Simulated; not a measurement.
## How far a parabola holds: energy against volume of rock-salt TiN

We consider rock-salt TiN, described by PBEsol (plane waves, PAW). Settings: plane-wave cutoff 520 eV, 22×22×22 k mesh, Fermi–Dirac smearing 0.05 eV, no spin polarisation, scalar-relativistic PAW data made under PBE. The cell has no free parameter but its volume, all volumes share cutoff and mesh, and the runs aren't spin-polarised. Energies are free energies at the run's smearing, counted from the lowest row; static lattice.

```csv
V (Å³/atom),E (meV/atom)
8.730,?
8.916,14.99
9.102,3.62
9.288,0.00
9.473,3.35
9.659,12.97
```

Q: Fit E against V with a parabola, and predict the withheld value at V = 8.730.

A: With u = V - 9.29, the rows have u = -0.37400, -0.18800, -0.00200, 0.18300, 0.36900. Least squares gives E = -0.005 - 1.815·u + 101.293·u². Residuals (row less fit): 0.148, -0.296, 0.001, 0.295, -0.147; standard error 0.330 (degrees of freedom: 2). The fitted curve has its minimum at V = 9.30, where E = -0.01. Its curvature is d²E/dV² = 2 × 101.293 meV/Å⁶, so B = V0·d²E/dV² × 0.1602 = 302 GPa. At the withheld row, u = -0.56000, so E = -0.005 - 1.815 × (-0.56000) + 101.293 × (-0.56000)² = 32.777 meV/atom. The calculation gives 34.95 meV/atom, 2.173 meV/atom above the prediction (6.2 % of the range of E once the withheld row is included). The row lies outside the fitted rows, so this is an extrapolation. From the scatter of the fitted rows alone, a prediction at this place has a standard error of 0.782 meV/atom, so the miss is 2.8 times that.

The residuals are curvature that a parabola lacks, not noise. A solid that stiffens under compression and softens on expansion lies above the parabola at the compressed end and under it at the expanded end, as this row does. A third-order Birch-Murnaghan fit to the whole scan has B0 = 300 GPa. Only scans are tabulated whose curvature falls smoothly with volume, and where the parabola meets the shown rows within 5 % of their range and misses the end by 0.1 meV or more.

Measured, for comparison: bulk modulus 288 GPa (temperature not stated, no zero-point or thermal correction; as tabulated in Krasnenko and Brik (2013), arXiv:1306.3139). Computed less measured: bulk modulus +4.2 %. A static lattice is as a rule a little smaller and stiffer than an uncorrected measurement, which can account for part of this in the bulk modulus.
